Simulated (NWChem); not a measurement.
# TPSSh/6-31G(d) (density fitting, spherical functions) run of S2O (Disulfur monoxide)

Aim: the charge distribution of S2O (Disulfur monoxide). 

The results are computed with NWChem 7.3.0.

## Step 1: The molecule

S2O has 3 atoms, charge 0, and is taken as a singlet. SMILES: `O=S=S`. The shape is that of a PBE0-D4/def2-TZVP optimisation.

Bond lengths: O1–S2 1.453 Å, S2–S3 1.880 Å. Angles: O1–S2–S3 117.8°.

## Step 2: The charge distribution at TPSSh/6-31G(d) (density fitting, spherical functions)

mymol.nw

```
start mymol
title "OS2"
memory stack 880 mb heap 220 mb global 1100 mb
charge 0

geometry units angstroms noautosym nocenter noautoz
  O      0.451630     1.204020     0.493170
  S      0.529120    -0.205510     0.148940
  S     -0.980740    -0.998510    -0.642110
end

basis spherical bse
  * library 6-31G*
end

basis "cd basis" spherical
  * library "dgauss a2 dft coulomb fitting"
end

dft
  xc xctpssh
  mult 1
  grid fine
  convergence energy 1e-08
  maxiter 100
  mulliken
  noprint "final vectors analysis"
end

property
  dipole
  quadrupole
  mulliken
end

task dft property
```

Launch:

```console
$ nwchem mymol.nw > mymol.out
```

What values should one expect? Wanted: total energy; dipole moment.

Computed results:

Level: TPSSh/6-31G* (density fitting, spherical functions).

| quantity | value |
| --- | --- |
| total energy | -871.75831 Eh |
| dipole moment | 1.30 D |

In words: Mulliken charges run from -0.41 on O1 to +0.57 on S2. The measured dipole moment is 1.47 D (NIST CCCBDB); the computed value is 0.17 D (11 %) too low.

**Sources of the measured values.**

NIST CCCBDB quotes, for the gas: dipole moment 1.47 D.

Run time: the NWChem run behind this (3 atoms in its input) needed 9.6 s (wall time) on one thread of Intel Xeon Platinum 8259CL (Skylake/Cascade Lake). The host was shared with other jobs, which can slow a run.
